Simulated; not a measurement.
# AlB (singlet): one geometry, many settings at distance B1–Al2 = 3.811 Å

What do other methods and options give for AlB (singlet) at this geometry, and how long do they take?

Program: an electronic-structure code, Gaussian basis. Level of theory: the settings change from run to run. These are calculated values, not measurements.

19 further runs of the same task are left out: 1 for a known fault of the program, 13 that didn't finish, 5 set aside as unsound or not needed.

## (1) The geometry

The geometry derives from a PBE0/def2-TZVP stationary point (not a proven minimum). One bond is set to the value named and the two fragments are kept rigid.

2 atoms, charge 0, spin multiplicity 1.

Atoms are counted from 1 here; the program's logs count them from 0.

No contacts short enough for the rule that draws bonds.

## (2) HF/cc-pVDZ

File in.yaml:

```yaml
crystal:
  periodic: [false, false, false]
  atoms:
    - {symbol: B, position_ang: [0.000000, 0.000000, 0.000000]}
    - {symbol: Al, position_ang: [0.000000, 0.000000, 3.811000]}
basis:
  gaussian: {orbitals: cc-pVDZ}
magnetization: {spin_polarized: false}
hamiltonian: {xc: hf}
output: {orbitals: {seedname: orbitals}}
```

The run is started by

```
$ dft run in.yaml --threads 1 --pin off --events-out ev --progress --plain --max-ram 2393MiB
```

Standard output:

```text
Functional definition: HF
  name "HF"
  cite "Fock, Z. Phys. 61, 126 (1930) doi:10.1007/BF01340294"
  parent pbe
  exchange = exact_x
  correlation = 0
315 factors; integrals over basis functions are off by at most 4.0e-4 eV
mean field evaluation 1: about -7247.7126 eV, gradient 3.8e0 eV
mean field evaluation 2: about -7247.7125 eV, gradient 3.8e0 eV
mean field evaluation 4: about -7247.9067 eV, gradient 6.3e-1 eV
mean field evaluation 8: about -7247.9124 eV, gradient 2.8e-4 eV
mean field evaluation 16: about -7247.6406 eV, gradient 1.1e0 eV
mean field evaluation 32: about -7233.9244 eV, gradient 6.8e0 eV
mean field evaluation 64: about -7208.2474 eV, gradient 5.9e1 eV
mean field -7247.91239074 eV, -266.3558675481 hartree, gradient 1.8e-5 eV, S^2 0.000000; 0 other end points of the search recorded, 0 dependent functions left out
reference -7247.91239074 eV, -266.3558675481 hartree; 9, 9 occupied and 23, 23 virtual orbitals, 315 factors
Total energy: -7247.91239074 eV, -266.3558675481 hartree
```

It took 0.21 s on 1 thread of Arm Neoverse V1, shared host.

## (3) MP2 on RHF/cc-pVTZ

File in.yaml:

```yaml
crystal:
  periodic: [false, false, false]
  atoms:
    - {symbol: B, position_ang: [0.000000, 0.000000, 0.000000]}
    - {symbol: Al, position_ang: [0.000000, 0.000000, 3.811000]}
basis:
  gaussian: {orbitals: cc-pVTZ}
magnetization: {spin_polarized: false}
correlation: {method: mp2, electrons: outside_noble_gas}
```

The command is unchanged.

Standard output (excerpt; [...] marks lines left out):

```text
Functional definition: HF
  name "HF"
  cite "Fock, Z. Phys. 61, 126 (1930) doi:10.1007/BF01340294"
  parent pbe
[...]
392 factors; integrals over basis functions are off by at most 1.4e-3 eV
[...]
mean field -7248.11975736 eV, -266.3634881310 hartree, gradient 1.1e-6 eV, S^2 0.000000; 6 other end points of the search recorded, 0 dependent functions left out; unrestricted orbitals would lower it
[...]
unrestricted determinant -7249.45978667 eV, -266.4127332998 hartree, S^2 1.0386
6 core orbitals not correlated: weight in the atoms' cores, before any rotation towards them, 1.000 or more for the frozen orbitals, at most 0.000 for the correlated occupied ones
reference -7248.11975736 eV, -266.3634881310 hartree; 3, 3 occupied and 55, 55 virtual orbitals, 392 factors
second order -3.23060961 eV of doubles, -0.00000000 eV of singles
Total energy: -7251.35036697 eV, -266.4822108445 hartree
```

It took 1.3 s on 1 thread of Arm Neoverse V1, shared host.

## (4) MP2 on RHF/6-31++G**

File in.yaml:

```yaml
crystal:
  periodic: [false, false, false]
  atoms:
    - {symbol: B, position_ang: [0.000000, 0.000000, 0.000000]}
    - {symbol: Al, position_ang: [0.000000, 0.000000, 3.811000]}
basis:
  gaussian: {orbitals: "6-31++G**", fitting: {mean_field: def2-universal-jkfit}}
magnetization: {spin_polarized: false}
correlation: {method: mp2, electrons: valence}
```

Same command.

Standard output (excerpt; [...] marks lines left out):

```text
Functional definition: HF
  name "HF"
  cite "Fock, Z. Phys. 61, 126 (1930) doi:10.1007/BF01340294"
  parent pbe
[...]
203 factors; integrals over basis functions are off by at most 8.0e-2 eV
[...]
mean field -7247.39869346 eV, -266.3369895215 hartree, gradient 1.1e-6 eV, S^2 0.000000; 8 other end points of the search recorded, 0 dependent functions left out; unrestricted orbitals would lower it
[...]
unrestricted determinant -7248.70603763 eV, -266.3850335336 hartree, S^2 1.0423
6 core orbitals not correlated: weight in the atoms' cores, before any rotation towards them, 1.000 or more for the frozen orbitals, at most 0.000 for the correlated occupied ones
reference -7247.39869346 eV, -266.3369895215 hartree; 3, 3 occupied and 33, 33 virtual orbitals, 203 factors
second order -2.69903828 eV of doubles, -0.00000000 eV of singles
Total energy: -7250.09773174 eV, -266.4361773489 hartree
```

It took 0.54 s on 1 thread of Arm Neoverse V1, shared host.

## (5) CCSDT(Q) on RHF/cc-pVDZ

File in.yaml:

```yaml
crystal:
  periodic: [false, false, false]
  atoms:
    - {symbol: B, position_ang: [0.000000, 0.000000, 0.000000]}
    - {symbol: Al, position_ang: [0.000000, 0.000000, 3.811000]}
basis:
  gaussian: {orbitals: cc-pVDZ}
magnetization: {spin_polarized: false}
correlation: {method: ccsdt_q, electrons: valence}
scf: {lower_state_search: light}
output: {forces: true}
```

The command is unchanged.

Standard output (excerpt; [...] marks lines left out):

```text
Functional definition: HF
  name "HF"
  cite "Fock, Z. Phys. 61, 126 (1930) doi:10.1007/BF01340294"
  parent pbe
[...]
564 factors; integrals over basis functions are off by at most 1.4e-7 eV
[...]
mean field -7247.91238798 eV, -266.3558674468 hartree, gradient 2.1e-6 eV, S^2 0.000000; 6 other end points of the search recorded, 0 dependent functions left out; unrestricted orbitals would lower it
[...]
determinant -7247.91238798 eV, -266.3558674468 hartree, with singles and doubles -7252.11461289 eV, -266.5102963639 hartree
determinant -7246.66666014 eV, -266.3100877932 hartree, with singles and doubles -7251.34482552 eV, -266.4820072000 hartree
determinant -7245.38903799 eV, -266.2631360450 hartree, with singles and doubles -7250.61680343 eV, -266.4552528816 hartree
determinant -7246.66666014 eV, -266.3100877932 hartree, with singles and doubles -7251.34482552 eV, -266.4820071999 hartree
[...]
unrestricted determinant -7249.25350163 eV, -266.4051524643 hartree, S^2 1.0298
6 core orbitals not correlated: weight in the atoms' cores, before any rotation towards them, 1.000 or more for the frozen orbitals, at most 0.000 for the correlated occupied ones
reference -7247.91238798 eV, -266.3558674468 hartree; 3, 3 occupied and 23, 23 virtual orbitals, 564 factors
second order -2.76543203 eV of doubles, -0.00000000 eV of singles
cycle   1  -3.46074839 eV  change   -8.0e-1 eV  update   1.4e-1
[...]
cycle  29  -4.48874140 eV  change    6.3e-7 eV  update   3.0e-7
perturbative correction -0.01803770 eV, -0.0006628734 hartree
WARN: these amplitudes may be one of several solutions (largest doubles amplitude 0.47, level shift 0.54 eV)
[...]
Total energy: -7252.41916708 eV, -266.5214885241 hartree
Atom 0 at     0.000000     0.000000     0.000000 Å, force    -0.000000     0.000000     0.429155 eV/Å
Atom 1 at     0.000000     0.000000     3.811000 Å, force     0.000000    -0.000000    -0.429155 eV/Å
Dipole moment:    -0.000000     0.000000     0.121717 e Å
```

Run time: 8 s. Hardware: 1 thread of Arm Neoverse V1, shared host.

From the report: correlation -4.5068 eV; T1 0.045; largest double amplitude 0.47. The report flags that the cluster equations may have other roots.

## (6) CCSDT(Q) on UHF/def2-SVPD

File in.yaml:

```yaml
crystal:
  periodic: [false, false, false]
  atoms:
    - {symbol: B, position_ang: [0.000000, 0.000000, 0.000000]}
    - {symbol: Al, position_ang: [0.000000, 0.000000, 3.811000]}
basis:
  gaussian: {orbitals: def2-SVPD, point_charges: [{charge: -0.50, position_ang: [2.783, 0.376, 0.250]}]}
magnetization: {spin_polarized: true, initial_magnetization: 0}
correlation: {method: ccsdt_q, electrons: outside_noble_gas}
```

Launched as before.

Standard output (excerpt; [...] marks lines left out):

```text
Functional definition: HF
  name "HF"
  cite "Fock, Z. Phys. 61, 126 (1930) doi:10.1007/BF01340294"
  parent pbe
[...]
687 factors; integrals over basis functions are off by at most 2.3e-7 eV
[...]
mean field -7246.51910283 eV, -266.3046651619 hartree, gradient 7.0e-8 eV, S^2 1.044917; 30 other end points of the search recorded, 0 dependent functions left out
determinant -7246.51910283 eV, -266.3046651619 hartree, with singles and doubles -7249.42436651 eV, -266.4114316331 hartree
determinant -7246.47088386 eV, -266.3028931476 hartree, with singles and doubles -7249.39008505 eV, -266.4101718124 hartree
determinant -7246.43227483 eV, -266.3014742916 hartree, with singles and doubles -7249.35103614 eV, -266.4087367916 hartree
determinant -7246.41493112 eV, -266.3008369222 hartree, with singles and doubles -7249.32226793 eV, -266.4076795792 hartree
[...]
determinant -7243.78934083 eV, -266.2043482586 hartree, with singles and doubles -7248.97483933 eV, -266.3949118136 hartree
determinant -7243.34536402 eV, -266.1880324120 hartree, with singles and doubles -7248.64719462 eV, -266.3828710926 hartree
6 core orbitals not correlated: weight in the atoms' cores, before any rotation towards them, 1.000 or more for the frozen orbitals, at most 0.000 for the correlated occupied ones
reference -7246.51910283 eV, -266.3046651619 hartree; 3, 3 occupied and 35, 35 virtual orbitals, 687 factors
second order -1.87317052 eV of doubles, -0.00000000 eV of singles
cycle   1  -2.46670594 eV  change   -5.9e-1 eV  update   9.1e-2
[...]
cycle  12  -3.04225933 eV  change   -5.0e-8 eV  update   1.0e-7
perturbative correction -0.03083546 eV, -0.0011331821 hartree
WARN: the results are in doubt because among natural orbitals full CI differs from the method by +0.108 eV
Total energy: -7249.59219762 eV, -266.4175993124 hartree
In doubt: among natural orbitals full CI differs from the method by +0.108 eV
```

Run time: 85 s. Hardware: 1 thread of Arm Neoverse V1, shared host; peak memory 0.27 GiB.

From the report: ⟨S²⟩ of the determinant 1.045 (pure singlet: 0.00); correlation -3.0731 eV; T1 0.062; largest double amplitude 0.28. The determinant is far from a pure spin state, so its energy mixes those of several spin states (harmless only where they are near-degenerate, as at dissociation). Mind the lines of doubt at the end of the log.

## (7) All runs side by side

Where basis and cores are those of an earlier FCI/cc-pVDZ run (-7252.4238 eV), and the state is the same kind, the miss against it is given. † marks a result that the program doubts.

| level | correlated | functions | energy (eV) | from FCI (meV) | time |
| --- | --- | --- | --- | --- | --- |
| HF/cc-pVDZ |  | 32 | -7247.9124 | 4511.4 | 0.21 s |
| MP2 on RHF/cc-pVTZ | outside noble gas | 64 | -7251.3504 |  | 1.3 s |
| MP2 on RHF/6-31++G** | valence | 42 | -7250.0977 |  | 0.54 s |
| CCSDT(Q) on RHF/cc-pVDZ † | valence | 32 | -7252.4192 | 4.6 | 8 s |
| CCSDT(Q) on UHF/def2-SVPD (beside a point charge) † | outside noble gas | 44 | -7249.5922 |  | 85 s |

## (8) What came out

| quantity | value |
| --- | --- |
| runs | 5 |
| quickest | HF/cc-pVDZ, 0.21 s |
| slowest | CCSDT(Q) on UHF/def2-SVPD (beside a point charge) †, 85 s |

**Reading.** Total energies in different bases, with other cores or another treatment of relativity can't be set against each other. CCSDT(Q) on UHF/def2-SVPD (beside a point charge) † took 403 times as long as HF/cc-pVDZ; the jobs differ in more than the method. Hartree-Fock, CASSCF and CASCI lack dynamic correlation by design.
